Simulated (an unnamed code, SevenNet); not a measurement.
# Ladder of methods for the enthalpy of formation of rock-salt SnTe (cubic form, which distorts at low temperature)

Reference value: -0.315 ± 0.004 eV/atom (measured, 298 K, copied from a table, unchecked, not corrected to a static lattice; as tabulated in Wang et al. (2021), doi:10.1038/s41598-021-94550-5).

```csv
level (code),value (eV/atom),difference (eV/atom)
SevenNet-0,-0.329,-0.014
LDA (unnamed code),-0.272,+0.043
BLYP (unnamed code),-0.355,-0.040
PBE (unnamed code),-0.308,+0.007
revPBE (unnamed code),-0.315,0.000
PBE-D3(BJ) (unnamed code),-0.289,+0.026
PBE-D4 (unnamed code),-0.288,+0.027
r²SCAN (unnamed code),-0.325,-0.010
r²SCAN-D4 (unnamed code),-0.322,-0.007
HSE06 (unnamed code),-0.328,-0.013
PBE0 (unnamed code),-0.331,-0.016
r²SCAN0 (unnamed code),-0.332,-0.017
```

Any of these levels can be the nearest once the reference is moved by up to 0.100 eV/atom (a margin picked here for doubts on the reference and the settings, and for temperature and zero-point motion) and values within 0.010 eV/atom count as equal.

The reference isn't brought to a static lattice, while the calculations are for one, so the differences are not the levels' errors alone.  Density-functional levels without +SOC have no spin–orbit coupling, which shifts binding energies of heavy elements. LDA, BLYP, PBE, revPBE, PBE-D3(BJ), PBE-D4, r²SCAN, r²SCAN-D4, HSE06, PBE0, r²SCAN0: symmetry holds this phase in the static calculation, where it need not be a minimum. BLYP: the cell is over a tenth larger than the published one: the level's own overestimate first of all, though another phase or state, or a fault of the published cell, is possible. BLYP, revPBE: an element that serves as reference has a cell well above its measured volume. PBE-D3(BJ), PBE-D4: a distance lies near a switch of the dispersion term, which can move the cell. HSE06: exact exchange on metals is sensitive to the k mesh and can open a false gap. HSE06: the run warned that the count of filled bands differs between k points. Each level is taken at its own relaxed cell. Cutoffs and k meshes differ between the levels. The unnamed code's density-functional and Hartree–Fock values are scalar-relativistic unless marked +SOC, with PAW data made under PBE.

Machine-learned potentials (SevenNet-0) are trained on DFT data: a solid inside that data is no test of them.

Differences are worked out from the printed values.

The unnamed code is a first-principles code.
